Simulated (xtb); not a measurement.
xtb input (GFN2-xTB) for LiH as a triplet, an excited state with two unpaired electrons (the ground state is a closed-shell singlet):

```bash
xtb mol.xyz --gfn 2 --ohess tight --chrg 0 --uhf 2
```
mol.xyz:
```
2

Li     0.41049613     0.14405585    -0.59871685
H     -0.34738664    -0.15107262     0.53822293
```

Output:

```
-----------------------------------------------------------
     |                   =====================                   |
     |                           x T B                           |
     |                   =====================                   |
     |                         S. Grimme                         |
     |          Mulliken Center for Theoretical Chemistry        |
     |                    University of Bonn                     |
      -----------------------------------------------------------

   xtb is free software: you can redistribute it and/or modify it under
   the terms of the GNU Lesser General Public License as published by
   the Free Software Foundation, either version 3 of the License, or
   (at your option) any later version.

   xtb is distributed in the hope that it will be useful,
   but WITHOUT ANY WARRANTY; without even the implied warranty of
   MERCHANTABILITY or FITNESS FOR A PARTICULAR PURPOSE.  See the
   GNU Lesser General Public License for more details.

   Cite this work as:
   * C. Bannwarth, E. Caldeweyher, S. Ehlert, A. Hansen, P. Pracht,
     J. Seibert, S. Spicher, S. Grimme, WIREs Comput. Mol. Sci., 2020, 11,
     e01493. DOI: 10.1002/wcms.1493

   for GFN2-xTB:
   * C. Bannwarth, S. Ehlert and S. Grimme., J. Chem. Theory Comput., 2019,
     15, 1652-1671. DOI: 10.1021/acs.jctc.8b01176
   for GFN1-xTB:
   * S. Grimme, C. Bannwarth, P. Shushkov, J. Chem. Theory Comput., 2017,
     13, 1989-2009. DOI: 10.1021/acs.jctc.7b00118
   for GFN0-xTB:
   * P. Pracht, E. Caldeweyher, S. Ehlert, S. Grimme, ChemRxiv, 2019, preprint.
     DOI: 10.26434/chemrxiv.8326202.v1
   for GFN-FF:
   * S. Spicher and S. Grimme, Angew. Chem. Int. Ed., 2020, 59, 15665-15673.
     DOI: 10.1002/anie.202004239

   for ALPB and GBSA implicit solvation:
   * S. Ehlert, M. Stahn, S. Spicher, S. Grimme, J. Chem. Theory Comput.,
     2021, 17, 4250-4261. DOI: 10.1021/acs.jctc.1c00471

   for ddCOSMO and CPCM-X implicit solvation:
   * M. Stahn, S. Ehlert, S. Grimme, J. Phys. Chem. A,
     2023, XX, XXXX-XXXX. DOI: 10.1021/acs.jpca.3c04382

   for DFT-D4:
   * E. Caldeweyher, C. Bannwarth and S. Grimme, J. Chem. Phys., 2017,
     147, 034112. DOI: 10.1063/1.4993215
   * E. Caldeweyher, S. Ehlert, A. Hansen, H. Neugebauer, S. Spicher,
     C. Bannwarth and S. Grimme, J. Chem. Phys., 2019, 150, 154122.
     DOI: 10.1063/1.5090222
   * E. Caldeweyher, J.-M. Mewes, S. Ehlert and S. Grimme, Phys. Chem. Chem. Phys.
     2020, 22, 8499-8512. DOI: 10.1039/D0CP00502A

   for sTDA-xTB:
   * S. Grimme and C. Bannwarth, J. Chem. Phys., 2016, 145, 054103.
     DOI: 10.1063/1.4959605

   in the mass-spec context:
   * V. Asgeirsson, C. Bauer and S. Grimme, Chem. Sci., 2017, 8, 4879.
[...]

Wiberg/Mayer (AO) data.
largest (>0.10) Wiberg bond orders for each atom

 ---------------------------------------------------------------------------
     #   Z sym  total        # sym  WBO       # sym  WBO       # sym  WBO
 ---------------------------------------------------------------------------
     1   3 Li   0.147 --     2 H    0.147
     2   1 H    0.147 --     1 Li   0.147
 ---------------------------------------------------------------------------

molecular dipole:
                 x           y           z       tot (Debye)
 q only:       -0.197      -0.077       0.295
   full:       -0.735      -0.286       1.103       3.446
molecular quadrupole (traceless):
                xx          xy          yy          xz          yz          zz
 q only:       -0.007      -0.005       0.030       0.043       0.004      -0.023
  q+dip:        0.232      -0.770       2.008       3.059       1.142      -2.241
   full:        0.345      -1.098       2.835       4.322       1.634      -3.180

           -------------------------------------------------
          |                Geometry Summary                 |
           -------------------------------------------------

      molecular mass/u    :        7.9479774
   center of mass at/Å    :        0.5174792       0.1857129      -0.7592124
  moments of inertia/u·Å² :        0.2794296E-15   0.5076735E+01   0.5076735E+01
rotational constants/cm⁻¹ :        0.6032873E+17   0.3320566E+01   0.3320566E+01

           -------------------------------------------------
          |               Frequency Printout                |
           -------------------------------------------------
 vibrational frequencies (cm⁻¹)
eigval :        0.00     0.00     0.00     0.00     0.00   242.12
 reduced masses (amu)
   1:  1.76   2:  6.19   3:  6.19   4:  6.19   5:  1.76   6:  1.76
 IR intensities (km·mol⁻¹)
   1: 98.85   2:  0.00   3:  0.00   4:  0.00   5: 96.64   6:124.82
Molecule has the following symmetry elements: (Cinf) (sigma)
It seems to be the Cinfv point group
 Raman intensities (Ä⁴*amu⁻¹)
   1:  0.00   2:  0.00   3:  0.00   4:  0.00   5:  0.00   6:  0.00
 output can be read by thermo (or use thermo option).
 writing <g98.out> molden fake output.
 recommended (thermochemical) frequency scaling factor: 1.0
           -------------------------------------------------
          |             Thermodynamic Functions             |
           -------------------------------------------------

cin symmetry found (for desy threshold:  0.10E+00) used in thermo

          ...................................................
          :                      SETUP                      :
          :.................................................:
          :  # frequencies                           1      :
          :  # imaginary freq.                       0      :
          :  linear?                              true      :
          :  only rotor calc.                    false      :
          :  symmetry                              cin      :
          :  rotational number                       1      :
          :  scaling factor                  1.0000000      :
          :  rotor cutoff                   50.0000000 cm⁻¹ :
          :  imag. cutoff                  -20.0000000 cm⁻¹ :
          :.................................................:

    mode    ω/cm⁻¹     T·S(HO)/kcal·mol⁻¹    T·S(FR)/kcal·mol⁻¹   T·S(vib)
   ------------------------------------------------------------------------
       1    242.12    -0.53288 ( 99.82%)    -0.58323 (  0.18%)    -0.53297
   ------------------------------------------------------------------------

   temp. (K)  partition function   enthalpy   heat capacity  entropy
                                   cal/mol     cal/K/mol   cal/K/mol   J/K/mol
 298.15  VIB   1.45                  312.286      1.774      1.788
         ROT   62.4                  592.502      1.987     10.202
         INT   90.6                  904.788      3.762     11.990
         TR   0.217E+26             1481.254      4.968     32.155
         TOT                        2386.0417     8.7298    44.1449   184.7021

       T/K    H(0)-H(T)+PV         H(T)/Eh          T*S/Eh         G(T)/Eh
   ------------------------------------------------------------------------
    298.15    0.380240E-02    0.435398E-02    0.209747E-01   -0.166207E-01
   ------------------------------------------------------------------------

         :::::::::::::::::::::::::::::::::::::::::::::::::::::
         ::                  THERMODYNAMIC                  ::
         :::::::::::::::::::::::::::::::::::::::::::::::::::::
         :: total free energy          -0.596746878372 Eh   ::
         ::.................................................::
         :: total energy               -0.580126206588 Eh   ::
         :: zero point energy           0.000551580500 Eh   ::
         :: G(RRHO) w/o ZPVE           -0.017172252285 Eh   ::
         :: G(RRHO) contrib.           -0.016620671785 Eh   ::
         :::::::::::::::::::::::::::::::::::::::::::::::::::::

optimized geometry written to: xtbopt.xyz

           -------------------------------------------------
          | TOTAL ENERGY               -0.580126206588 Eh   |
          | TOTAL ENTHALPY             -0.575772226558 Eh   |
          | TOTAL FREE ENERGY          -0.596746878372 Eh   |
          | GRADIENT NORM               0.000028607579 Eh/α |
          | HOMO-LUMO GAP               2.590620965354 eV   |
           -------------------------------------------------

------------------------------------------------------------------------
------------------------------------------------------------------------
 total:
 SCF:
 ANC optimizer:
Note: The following floating-point exceptions are signalling: IEEE_INVALID_FLAG IEEE_DENORMAL
normal termination of xtb
 analytical hessian:
```
